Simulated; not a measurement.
According to PBEsol (plane waves, PAW), LaAlO3 in the cubic perovskite structure (Pm-3m) relaxes to a = 3.772 Å. La has 12 nearest neighbours from 2.67 Å (cuboctahedral); Al has 6 nearest neighbours from 1.89 Å (octahedral). Its formation energy from the elements is -3.35 eV/atom, with no fitted shifts.

It is gapped at this level: 3.45 eV (indirect). The valence maximum lies at R and the conduction minimum at Γ. HSE06 on the same cell gives 4.89 eV. Gap from PBEsol with spin–orbit coupling: 3.44 eV.

An equation-of-state fit gives a bulk modulus of 207 GPa. The relaxed-ion elastic constants in GPa are C11 = 360, C12 = 131, C44 = 159. The elastic constants imply a Debye temperature near 686 K. Perturbation theory gives ε∞ = 4.87. Letting the ions move raises it to ε0 = 34.9. Born charges are La +4.49, Al +2.90, O -2.46 e. The phonon dispersion is unstable, down to 100i cm⁻¹. Without the LO–TO term the highest mode at Γ lies at 674 cm⁻¹.

Measured, for comparison: a (Å) 3.810 [high temperature; as given in Fedwa El-Mellouhi, Edward N. Brothers, Melissa J. Lucero et al., Physical Review B (2013), arXiv:1211.6371] against 3.772. The calculation is for a static lattice.

This is a known high-temperature phase of the composition, computed here at zero pressure and temperature. The cell was relaxed with PBEsol under the symmetry of its start. The references are the lowest solids computed at this level, not always the standard phases (solids in place of the gases). Scalar-relativistic: spin–orbit coupling is off unless named, which matters more the heavier the elements.

Potentials: the earlier of the program's two PAW sets. The files were generated under PBE; for other functionals the program regenerates the frozen cores, and for LDA and PBEsol the local potential too.
